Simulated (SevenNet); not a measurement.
**Anti-La2O3-type Mg3Sb2**

Calculation: the machine-learned potential SevenNet-l3i5 (trained on PBE and PBE+U data).

Cell (relaxed at this level):

```xyz
5
Lattice="4.6164 0.0000 0.0000 -2.3082 3.9980 0.0000 0.0000 0.0000 7.2642" Properties=species:S:1:pos:R:3 pbc="T T T"
Mg     0.0000     0.0000     0.0000
Mg     0.0000     2.6653     4.6095
Mg     2.3082     1.3327     2.6547
Sb     0.0000     2.6653     1.6562
Sb     2.3082     1.3327     5.6080
```

| Item | Result |
|---|---|
| lattice constant a | 4.616 Å |
| c axis length | 7.264 Å |

Measured, for comparison: lattice constant a 4.562 Å, lattice parameter c 7.229 Å (299 K, not corrected to a static lattice; as tabulated in arXiv:1807.00599). Computed (rounded) less measured: lattice constant a +1.2 %, lattice parameter c +0.5 %.

A machine-learned potential is trained on density-functional data: it inherits that level's misses and adds fitting errors of its own.
